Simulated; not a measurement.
# C₃H₆ClN: one molecule under many settings, part 2 of 2

Gaussian basis; the settings change from run to run. The steps go on from the part before.

### Step 7. r2SCANh/pcseg-2

Options: multiplicity 3.

Input file in.yaml:

```yaml
crystal:
  periodic: [false, false, false]
  atoms:
    - {symbol: C, position_ang: [-1.463516, 1.198820, -0.178120]}
    - {symbol: N, position_ang: [-0.733153, -0.031749, -0.247253]}
    - {symbol: C, position_ang: [0.449006, -0.171893, 0.106635]}
    - {symbol: C, position_ang: [1.206399, -1.448667, 0.032358]}
    - {symbol: Cl, position_ang: [1.453057, 1.153924, 0.772291]}
    - {symbol: H, position_ang: [-1.818897, 1.450947, -1.180374]}
    - {symbol: H, position_ang: [-2.349324, 1.044740, 0.443172]}
    - {symbol: H, position_ang: [-0.882076, 2.034848, 0.221126]}
    - {symbol: H, position_ang: [1.554062, -1.737737, 1.026333]}
    - {symbol: H, position_ang: [2.088974, -1.325928, -0.598892]}
    - {symbol: H, position_ang: [0.560967, -2.224306, -0.376675]}
basis:
  gaussian: {orbitals: pcseg-2}
magnetization: {spin_polarized: true, initial_magnetization: 2}
hamiltonian: {xc: {name: r2SCANh}}
output: {forces: true}
```

Command:

```bash
$ dft run in.yaml --threads 4 --pin off --events-out ev --progress --plain --max-ram 10444MiB
```

The log of the run, cut to the lines that bear on the results:

```text
Functional definition: r2SCANh
  name "r2SCANh"
  cite "Bursch, Neugebauer, Ehlert & Grimme, J. Chem. Phys. 156, 134105 (2022) doi:10.1063/5.0086040"
  cite "Furness, Kaplan, Ning, Perdew & Sun, J. Phys. Chem. Lett. 11, 8208 (2020) doi:10.1021/acs.jpclett.0c02405"
  cite "Furness, Kaplan, Ning, Perdew & Sun, J. Phys. Chem. Lett. 11, 9248 (2020) doi:10.1021/acs.jpclett.0c03077"
  parent r2scan
[...]
1214 factors; their error is unknown
[...]
mean field -17214.98543537 eV, -632.6390460138 hartree, gradient 1.4e-6 eV, S^2 2.012040; 2 other end points of the search recorded, 0 dependent functions left out
[...]
reference -17214.98545341 eV, -632.6390466765 hartree; 25, 23 occupied and 213, 215 virtual orbitals, 1214 factors
Total energy: -17214.98545341 eV, -632.6390466765 hartree
Atom 0 at    -1.463516     1.198820    -0.178120 Å, force    -1.747114    -1.347393    -1.066297 eV/Å
Atom 1 at    -0.733153    -0.031749    -0.247253 Å, force    -6.202235     3.932236    -0.385072 eV/Å
Atom 2 at     0.449006    -0.171893     0.106635 Å, force     8.230271    -2.382142     2.127373 eV/Å
Atom 3 at     1.206399    -1.448667     0.032358 Å, force     0.021147     0.446760    -0.350466 eV/Å
Atom 4 at     1.453057     1.153924     0.772291 Å, force    -0.781048    -0.345011    -0.190952 eV/Å
Atom 5 at    -1.818897     1.450947    -1.180374 Å, force    -0.018477     0.441360    -0.022587 eV/Å
Atom 6 at    -2.349324     1.044740     0.443172 Å, force    -0.024576     0.295599     0.062041 eV/Å
Atom 7 at    -0.882076     2.034848     0.221126 Å, force     0.322287    -0.458810    -0.181770 eV/Å
Atom 8 at     1.554062    -1.737737     1.026333 Å, force    -0.011721    -0.212502     0.059714 eV/Å
Atom 9 at     2.088974    -1.325928    -0.598892 Å, force     0.084675    -0.288910    -0.082181 eV/Å
Atom 10 at     0.560967    -2.224306    -0.376675 Å, force     0.126791    -0.081187     0.030196 eV/Å
Dipole moment:    -0.344279     0.019507    -0.158473 e Å
```

Wall time 57 s (4 threads of Arm Neoverse V1, shared host); peak memory 1.1 GiB.

Largest force 8.828 eV/Å, dipole 1.82 D, ⟨S²⟩ 2.012.

### Step 8. r2SCAN0/def2-mTZVPP

Set apart from the defaults: atoms shaken by 0.15 Å, D3(BJ) dispersion, high accuracy, the search for lower states set to off.

Input file in.yaml:

```yaml
crystal:
  periodic: [false, false, false]
  atoms:
    - {symbol: C, position_ang: [-1.494673, 1.182368, -0.319538]}
    - {symbol: N, position_ang: [-0.598954, -0.168522, -0.243011]}
    - {symbol: C, position_ang: [0.242330, -0.066802, 0.015731]}
    - {symbol: C, position_ang: [1.274255, -1.659796, 0.041353]}
    - {symbol: Cl, position_ang: [1.401070, 1.411177, 0.971832]}
    - {symbol: H, position_ang: [-2.018513, 1.481792, -1.328448]}
    - {symbol: H, position_ang: [-2.348897, 1.075656, 0.460194]}
    - {symbol: H, position_ang: [-0.841997, 2.066888, 0.201199]}
    - {symbol: H, position_ang: [1.492402, -1.848522, 1.209625]}
    - {symbol: H, position_ang: [1.979448, -1.383313, -0.516347]}
    - {symbol: H, position_ang: [0.552376, -2.207235, -0.369423]}
basis:
  gaussian: {orbitals: def2-mTZVPP}
hamiltonian: {xc: {name: r2SCAN0}, dispersion: d3bj}
accuracy: high
scf: {lower_state_search: off}
output: {forces: true}
```

Same command.

The log of the run, cut to the lines that bear on the results:

```text
Warning: the engine holds no damping parameters fitted to this dispersion correction and functional, so the run takes those fitted to r2scan0 beside the three-body term, which d3bj leaves out (hamiltonian.dispersion, under Limitations)
Functional definition: r2SCAN0
  name "r2SCAN0"
  cite "Bursch, Neugebauer, Ehlert & Grimme, J. Chem. Phys. 156, 134105 (2022) doi:10.1063/5.0086040"
  cite "Furness, Kaplan, Ning, Perdew & Sun, J. Phys. Chem. Lett. 11, 8208 (2020) doi:10.1021/acs.jpclett.0c02405"
  cite "Furness, Kaplan, Ning, Perdew & Sun, J. Phys. Chem. Lett. 11, 9248 (2020) doi:10.1021/acs.jpclett.0c03077"
  parent r2scan
[...]
2961 factors; integrals over basis functions are off by at most 3.2e-8 eV
[...]
mean field -17204.70017766 eV, -632.2610697644 hartree, gradient 4.9e-8 eV, S^2 0.000000; 0 other end points of the search recorded, 0 dependent functions left out
[...]
reference -17204.70017827 eV, -632.2610697867 hartree; 24, 24 occupied and 114, 114 virtual orbitals, 2961 factors
[...]
Atom 1 at    -0.598954    -0.168522    -0.243011 Å, force   -85.517136    -2.752116   -26.295632 eV/Å
Atom 2 at     0.242330    -0.066802     0.015731 Å, force    86.337554     2.858028    26.428069 eV/Å
Atom 3 at     1.274255    -1.659796     0.041353 Å, force    -3.915529     3.192546     8.910098 eV/Å
Atom 4 at     1.401070     1.411177     0.971832 Å, force    -0.469699    -0.229769    -0.435957 eV/Å
Atom 5 at    -2.018513     1.481792    -1.328448 Å, force     1.767640    -1.258846     1.837146 eV/Å
Atom 6 at    -2.348897     1.075656     0.460194 Å, force     1.474628    -0.393025    -1.557565 eV/Å
Atom 7 at    -0.841997     2.066888     0.201199 Å, force    -1.173035    -2.466965    -1.952364 eV/Å
Atom 8 at     1.492402    -1.848522     1.209625 Å, force    -0.370924     0.416806    -3.249043 eV/Å
Atom 9 at     1.979448    -1.383313    -0.516347 Å, force     6.199402     1.697202    -4.226664 eV/Å
Atom 10 at     0.552376    -2.207235    -0.369423 Å, force    -2.532369    -2.622573    -1.460163 eV/Å
Dipole moment:    -0.684494    -0.283221    -0.361669 e Å
Checks for a lower state left out: stability, starts, cluster_reference, orbital_swaps, neighbouring_geometries, increment
```

It took 9 s on 4 threads of Arm Neoverse V1, shared host.

Largest force 90.337 eV/Å, dipole 3.96 D.

### Step 9. wB97X/pcseg-2

Input file in.yaml:

```yaml
crystal:
  periodic: [false, false, false]
  atoms:
    - {symbol: C, position_ang: [-1.463516, 1.198820, -0.178120]}
    - {symbol: N, position_ang: [-0.733153, -0.031749, -0.247253]}
    - {symbol: C, position_ang: [0.449006, -0.171893, 0.106635]}
    - {symbol: C, position_ang: [1.206399, -1.448667, 0.032358]}
    - {symbol: Cl, position_ang: [1.453057, 1.153924, 0.772291]}
    - {symbol: H, position_ang: [-1.818897, 1.450947, -1.180374]}
    - {symbol: H, position_ang: [-2.349324, 1.044740, 0.443172]}
    - {symbol: H, position_ang: [-0.882076, 2.034848, 0.221126]}
    - {symbol: H, position_ang: [1.554062, -1.737737, 1.026333]}
    - {symbol: H, position_ang: [2.088974, -1.325928, -0.598892]}
    - {symbol: H, position_ang: [0.560967, -2.224306, -0.376675]}
basis:
  gaussian: {orbitals: pcseg-2}
hamiltonian: {xc: {name: wB97X}}
output: {forces: true}
```

The command is unchanged.

The log of the run, cut to the lines that bear on the results:

```text
Functional definition: wB97X
  name "wB97X"
  cite "Chai & Head-Gordon, J. Chem. Phys. 128, 084106 (2008) doi:10.1063/1.2834918"
  cite "Becke, J. Chem. Phys. 107, 8554 (1997) doi:10.1063/1.475007"
[...]
  # The coefficients of nought are those of the uniform gas.
[...]
      + exact_x_lr(omega)
[...]
      + integral(e_c_pw_opposite_spin*poly(b97_u_opposite, 1, cos1, cos2, cos3, cos4))
1214 factors; their error is unknown
303 factors; integrals over basis functions are off by at most 2.8e-5 eV
[...]
mean field -17222.39034308 eV, -632.9111713529 hartree, gradient 5.3e-5 eV, S^2 0.000000; 0 other end points of the search recorded, 0 dependent functions left out
[...]
reference -17222.39030353 eV, -632.9111698994 hartree; 24, 24 occupied and 214, 214 virtual orbitals, 1214 factors
Total energy: -17222.39030353 eV, -632.9111698994 hartree
[...]
Atom 1 at    -0.733153    -0.031749    -0.247253 Å, force     0.219568    -0.166014     0.026475 eV/Å
Atom 2 at     0.449006    -0.171893     0.106635 Å, force    -0.136490     0.153353    -0.009932 eV/Å
Atom 3 at     1.206399    -1.448667     0.032358 Å, force     0.146694    -0.224702    -0.005891 eV/Å
Atom 4 at     1.453057     1.153924     0.772291 Å, force    -0.038380    -0.027497    -0.019481 eV/Å
Atom 5 at    -1.818897     1.450947    -1.180374 Å, force     0.043650    -0.019668     0.091507 eV/Å
Atom 6 at    -2.349324     1.044740     0.443172 Å, force     0.088545     0.016847    -0.048950 eV/Å
Atom 7 at    -0.882076     2.034848     0.221126 Å, force    -0.063724    -0.055782    -0.034792 eV/Å
Atom 8 at     1.554062    -1.737737     1.026333 Å, force    -0.035600     0.019350    -0.072920 eV/Å
Atom 9 at     2.088974    -1.325928    -0.598892 Å, force    -0.074070    -0.007928     0.040387 eV/Å
Atom 10 at     0.560967    -2.224306    -0.376675 Å, force     0.049029     0.057438     0.031064 eV/Å
Dipole moment:    -0.031660    -0.095970    -0.035062 e Å
```

It took 9.5 s on 4 threads of Arm Neoverse V1, shared host; peak memory 0.73 GiB.

Largest force 0.323 eV/Å, dipole 0.51 D.

### Step 10. CAM-B3LYP/def2-SVPD

Edit in.yaml of step 9 so:

```diff
@@ -15,4 +15,3 @@
 basis:
-  gaussian: {orbitals: pcseg-2}
-hamiltonian: {xc: {name: wB97X}}
-output: {forces: true}
+  gaussian: {orbitals: def2-SVPD}
+hamiltonian: {xc: {name: CAM-B3LYP}}
```

Launched as before.

The log of the run, cut to the lines that bear on the results:

```text
Functional definition: CAM-B3LYP
  name "CAM-B3LYP"
  cite "Yanai, Tew & Handy, Chem. Phys. Lett. 393, 51 (2004) doi:10.1016/j.cplett.2004.06.011"
  cite "Iikura, Tsuneda, Yanai & Hirao, J. Chem. Phys. 115, 3540 (2001) doi:10.1063/1.1383587"
  cite "Becke, Phys. Rev. A 38, 3098 (1988) doi:10.1103/PhysRevA.38.3098"
  cite "Lee, Yang & Parr, Phys. Rev. B 37, 785 (1988) doi:10.1103/PhysRevB.37.785"
  cite "Vosko, Wilk & Nusair, Can. J. Phys. 58, 1200 (1980) doi:10.1139/p80-159"
[...]
  # Exact exchange under (alpha + beta erf(omega r))/r, Becke's under what is left of 1/r.
[...]
1342 factors; their error is unknown
530 factors; integrals over basis functions are off by at most 1.9e-5 eV
[...]
mean field -17212.18020328 eV, -632.5359556357 hartree, gradient 6.1e-5 eV, S^2 0.000000; 0 other end points of the search recorded, 0 dependent functions left out
reference -17212.18033471 eV, -632.5359604658 hartree; 24, 24 occupied and 131, 131 virtual orbitals, 1342 factors
Total energy: -17212.18033471 eV, -632.5359604658 hartree
```

It took 2.3 s on 4 threads of Arm Neoverse V1, shared host.

### Step 11. The runs in one table

```tsv
level	charge	multiplicity	geometry	functions	energy (eV)	time
r2SCAN50/cc-pVTZ-DK	0	1	relaxed	238	-17259.186	19 s
r2SCAN0/cc-pVTZ	0	1	shaken	238	-17214.037	4.8 s
RPA/def2-TZVPP	-1	2	relaxed	250	-17200.401	25 s
B3LYP/cc-pVTZ-DK	0	1	relaxed	238	-17265.236	2.9 s
r2SCAN50/pcseg-2	0	1	relaxed	238	-17218.628	5.5 s
r2SCANh/pcseg-2	0	3	relaxed	238	-17214.985	57 s
r2SCAN0/def2-mTZVPP	0	1	shaken	138	-17204.774	9 s
wB97X/pcseg-2	0	1	relaxed	238	-17222.390	9.5 s
CAM-B3LYP/def2-SVPD	0	1	relaxed	155	-17212.180	2.3 s
```

### Step 12. Summary of results

What follows sums up all 2 parts.

```
                                         quantity                       value
                                             runs                           9
                                         quickest  CAM-B3LYP/def2-SVPD, 2.3 s
                                          slowest       r2SCANh/pcseg-2, 57 s
spread of total energies, same state and geometry                     53.1 eV
                  dipole, same state and geometry              0.51 to 0.57 D
```

**Reading.** r2SCANh/pcseg-2 took 24 times as long as CAM-B3LYP/def2-SVPD. The jobs differ in tasks and options as well as level. Total energies at one charge and spin differ by 53 eV between levels, so only differences within one level mean anything. Some of these runs are scalar-relativistic and others not, which shifts the totals of all-electron atoms past neon by eV; core potentials, where a basis has them, take the core out of the total altogether. At the PBE0-D4/def2-TZVP geometry and in the same state, runs without warnings or point charges leave forces up to 0.91 eV/Å (r2SCAN50/pcseg-2), against 90.3 eV/Å where the atoms were moved. At that geometry and state the dipole changes by 11 % between the lowest and highest value.
